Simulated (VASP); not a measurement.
Bulk modulus of diamond and zinc-blende semiconductors: measurement against LDA

Computed values from VASP (plane waves, PAW); cells keep the symmetry of their structure type. Static lattice, from a third-order Birch-Murnaghan fit over five volumes at each level.

Here x stands for LDA B0 and y for measured B0.

```csv
solid,LDA B0 (GPa),measured B0 (GPa),cut-off (eV),basis of the measured value
InAs,60.1,58.6,520,"0 K, zero-point corrected"
InP,71.1,72.0,520,"0 K, zero-point corrected"
GaAs,74.5,76.7,520,"0 K, zero-point corrected"
BP,175.1,176.5,520,"0 K, zero-point corrected"
SiC,228.4,229.1,520,"0 K, zero-point corrected"
BN,401.9,?,520,"0 K, zero-point corrected"
```

Q: Using a straight line, estimate the missing y at x = 401.9 from the other rows, showing the fit.

A: With u = x - 122, the rows have u = -61.90, -50.90, -47.50, 53.10, 106.40. Means: u -0.16000, y 122.58. About the means, the sum of products is 22911 and the sum of squares of u is 22819; the slope is their ratio. Least squares gives y = 122.74 + 1.00403·u. Residuals (row less fit): -1.99, 0.37, 1.65, 0.45, -0.47; standard error 1.55 (degrees of freedom: 3). The slope is 1.00 with a standard error of 0.010. Before the fit, LDA less measured has mean -0.74, mean absolute 1.34 and median absolute 1.40 GPa over these 5 rows. At the withheld row, u = 279.90, so y = 122.74 + 1.00403 × 279.90 = 403.77 GPa. The measured value is 410.2 GPa, 6.43 GPa above the prediction (1.8 % of the range of y in the table). The row lies outside the fitted rows, so this is an extrapolation. From the scatter of the fitted rows alone, a prediction at this place has a standard error of 3.35 GPa, so the miss is 1.9 times that.

Plain LDA misses this row by -8.3 GPa. The rows are a random draw of 6 from the 13 solids that have both values on this basis (zero-point corrected by the source), of 27 computed in this series. Not drawn: V to Ni and open 4f shells, rows kept for tests, unfit runs, cells that left their space group, values derived or compiled from fits, values whose temperature is given only as extrapolated, encyclopaedia, home-page and unnamed sources, sources from 2025 on. Measured values as quoted by these papers, many of them computational: InAs Daniel Mejia-Rodriguez et al., Physical Review B (2018), arXiv:1807.09216; InP Daniel Mejia-Rodriguez et al., Physical Review B (2018), arXiv:1807.09216; GaAs Daniel Mejia-Rodriguez et al., Physical Review B (2018), arXiv:1807.09216; BP Tamar Goldzak et al., The Journal of Chemical Physics (2022), arXiv:2208.04865; SiC Daniel Mejia-Rodriguez et al., Physical Review B (2018), arXiv:1807.09216; BN Daniel Mejia-Rodriguez et al., Physical Review B (2018), arXiv:1807.09216.
